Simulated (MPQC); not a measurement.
# HF/DZP + Diffuse (Dunning) run of CH4 (SMILES C)

What is the vertical ionisation energy of CH4 at HF/DZP + Diffuse (Dunning)? 

The calculation is run with MPQC 2.3.1.

11 further runs of the same task are left out: 6 that didn't finish, 5 set aside as unsound or not needed.

**What is known from experiment.**

For the antisymmetric C–H stretch $\nu_3$ of CH$_4$, operando infrared (DRIFTS) spectra give $3016\ \mathrm{cm^{-1}}$ at 503 K for product gas over a Ni–Ga/SiO$_2$ catalyst [1]. The methane band followed over Pd/CeO$_2$ at 473 K in an electric field is at $3016.6\ \mathrm{cm^{-1}}$ [2]. Raman spectra of a natural gas mixture enclosed in fluorite, at room temperature, put $\nu_3$ at $3013\ \mathrm{cm^{-1}}$, as a weak, broad peak [3]; that breadth may account for the difference. The same spectra show the symmetric stretch $\nu_1$ at $2911\ \mathrm{cm^{-1}}$ and the overtone $2\nu_2$ at $3064\ \mathrm{cm^{-1}}$ [3]. This $\nu_1$ is a few wavenumbers below the usual value for dilute methane.

Anharmonicity decides the comparison for the stretches: it lowers them by roughly 4 % from their harmonic values, far more than the spread in $\nu_3$.

The bend $\nu_2$ appears near $1535\ \mathrm{cm^{-1}}$ in coherent Raman spectra at room temperature and atmospheric pressure. This is the centre of an unresolved Q branch, which moves by about $5\ \mathrm{cm^{-1}}$ either way with probe delay [6], so it tests a calculated bend only to within several wavenumbers.

The rotational constants come from high-resolution infrared spectra of deuterated species and need the matching isotopic masses. In the ground vibrational state, $B_0$ is $3.880\ \mathrm{cm^{-1}}$ for CH$_3$D and $3.278 \pm 0.001\ \mathrm{cm^{-1}}$ for CD$_3$H [4]. For CH$_2$D$_2$, $A_0$, $B_0$ and $C_0$ are 4.303, 3.504 and $3.049\ \mathrm{cm^{-1}}$ [5]. The upper state of its C-type band, tentatively assigned as $\nu_3+\nu_6$, has $A$, $B$ and $C$ of 4.255, 3.590 and $3.151\ \mathrm{cm^{-1}}$ [5]; these do not describe the ground-state structure.

At the carbon K-edge, X-ray absorption of neutral CH$_4$ is strongest at 288.0 eV, assigned to C1s→3p. A weak feature at 287.0 eV is assigned to C1s→3s, made visible by vibronic coupling, and C1s→3d absorption begins at 288.7 eV, where the higher $n$p structure ends [7]. A dipole calculation at the fixed tetrahedral geometry gives the 3s line no intensity, so only its energy can be compared, and the measured peak includes vibrational excitation on top of the electronic transition.

Sources

[1] "Structure and Role of a Ga-Promoter in Ni-Based Catalysts for the Selective Hydrogenation of CO2 to Methanol" (2024, doi:10.1021/jacsau.3c00677)
[2] "Surface Protonics Promotes Catalysis" (2016, doi:10.1038/srep38007)
[3] "Phase transitions in natural C-O-H-N-S fluid inclusions - implications for gas mixtures and the behavior of solid H2S at low temperatures" (2021, doi:10.1038/s41467-021-27269-6)
[4] "Some Vibrational-Rotational Bands of Deuterated Methanes" (1959, doi:10.6028/jres.063A.007)
[5] "Analysis of Two Infrared Bands of CH2D2" (1963, doi:10.6028/jres.067A.004)
[6] "The ro-vibrational $\nu_2$ mode spectrum of methane investigated by ultrabroadband coherent Raman spectroscopy" (2023, arXiv:2307.12740)
[7] "Few-femtosecond electronic and structural rearrangements of CH$_4^+$ driven by the Jahn-Teller effect" (2023, arXiv:2311.14013)

This is context; the session makes no direct comparison.

## 1. The structure to begin with

CH4 has 5 atoms, charge 0, and is taken as a singlet. SMILES: `C`. Geometry: relaxed at PBE0-D4/def2-TZVP.

Bond lengths: C1–H2 1.090 Å, C1–H3 1.090 Å, C1–H4 1.090 Å, C1–H5 1.090 Å. Angles: H2–C1–H3 109.5°, H2–C1–H4 109.5°, H2–C1–H5 109.5°, H3–C1–H4 109.5°, H3–C1–H5 109.5°, H4–C1–H5 109.5°.

## 2. A single-point energy at HF/DZP + Diffuse (Dunning)

Contents of input.in:

```
molecule<Molecule>: (
    symmetry = c1
    unit = bohr
    { atoms geometry } = {
        C  [ 0.00000000   0.00000000   0.00000000 ]
        H  [ 0.30046645  -0.45958139   1.98459038 ]
        H  [ -1.90238729   0.74681976  -0.25114460 ]
        H  [ 0.22620022  -1.69980865  -1.14007177 ]
        H  [ 1.37590959   1.41238131  -0.59318503 ]
    }
)
basis<GaussianBasisSet>: (
    name = "DZP + Diffuse (Dunning)"
    molecule = $:molecule
)
mpqc: (
    checkpoint = no
    savestate = no
    restart = no
    do_energy = yes
    do_gradient = no
    optimize = no
    mole<CLHF>: (
        molecule = $:molecule
        basis = $:basis
        total_charge = 0
        memory = 1000000000
        print_evals = yes
        print_npa = yes
        maxiter = 80
        guess_wavefunction<CLHF>: (
            molecule = $:molecule
            total_charge = 0
            memory = 1000000000
            value_accuracy = 1e-3
            basis<GaussianBasisSet>: (
                name = "STO-2G"
                molecule = $:molecule
            )
        )
    )
)
```

The run is started by

```bash
mpqc input.in > input.out
```

What it wrote (excerpt; [...] marks lines left out):

```text
MPQC: Massively Parallel Quantum Chemistry
[...]
      CLSCF::init: total charge = 0
[...]
      nbasis = 9
[...]
      iter     1 energy =  -38.3419366748 delta = 4.69536e-01
[...]
  LUMO is     6   A =   0.079018
  total scf energy =  -40.2079722377
Value of the MolecularEnergy:  -40.2079722377
[...]
      symmetry = c1
[...]
```

Wall time 0.91 s (1 thread of Arm Neoverse V1, shared host).

## 3. The doublet cation at the same level

Contents of run.in:

```
% CH4
molecule<Molecule>: (
  symmetry = c1
  unit = bohr
  { atoms geometry } = {
    C  [ 0.00000000   0.00000000   0.00000000 ]
    H  [ 0.30046645  -0.45958139   1.98459038 ]
    H  [ -1.90238729   0.74681976  -0.25114460 ]
    H  [ 0.22620022  -1.69980865  -1.14007177 ]
    H  [ 1.37590959   1.41238131  -0.59318503 ]
  }
)
basis<GaussianBasisSet>: (
  name = "DZP + Diffuse (Dunning)"
  molecule = $:molecule
)
mpqc: (
  checkpoint = no
  savestate = no
  restart = no
  do_energy = yes
  do_gradient = no
  optimize = no
  mole<UHF>: (
    molecule = $:molecule
    basis = $:basis
    total_charge = 1
    multiplicity = 2
    memory = 1000000000
    print_evals = yes
    print_npa = yes
    maxiter = 80
    guess_wavefunction<UHF>: (
      molecule = $:molecule
      total_charge = 1
      multiplicity = 2
      memory = 1000000000
      value_accuracy = 1e-3
      basis<GaussianBasisSet>: (
        name = "STO-2G"
        molecule = $:molecule
      )
    )
  )
)
```

The run is started by

```bash
mpqc run.in > run.out
```

What it wrote (excerpt; [...] marks lines left out):

```text
MPQC: Massively Parallel Quantum Chemistry
[...]
      USCF::init: total charge = 1
[...]
      iter     1 energy =  -37.9969318315 delta = 4.36470e-01
[...]
  <S^2>      = 0.756847
  total scf energy =  -39.7199144657
Value of the MolecularEnergy:  -39.7199144657
[...]
      symmetry = c1
[...]
      nbasis = 43
[...]
    nalpha = 5
    nbeta = 4
[...]
```

Wall time 8.7 s (1 thread of Arm Neoverse V1, shared host); peak memory 0.3 GiB.

## 4. Outcome

At HF/DZP + Diffuse (Dunning):

```
                                          quantity         value
                         singlet CH4: total energy  -40.20797 Eh
                          singlet CH4: HOMO energy     -14.81 eV
                          singlet CH4: LUMO energy       2.15 eV
                        singlet CH4: HOMO–LUMO gap      16.96 eV
                      doublet cation: total energy  -39.71991 Eh
                              doublet cation: ⟨S²⟩         0.757
vertical ionisation energy (to the doublet cation)     13.281 eV
```

The vertical ionisation energy comes to 13.28 eV (306 kcal/mol). −ε(HOMO) before ionisation, 14.81 eV, is 1.53 eV above this ionisation energy.
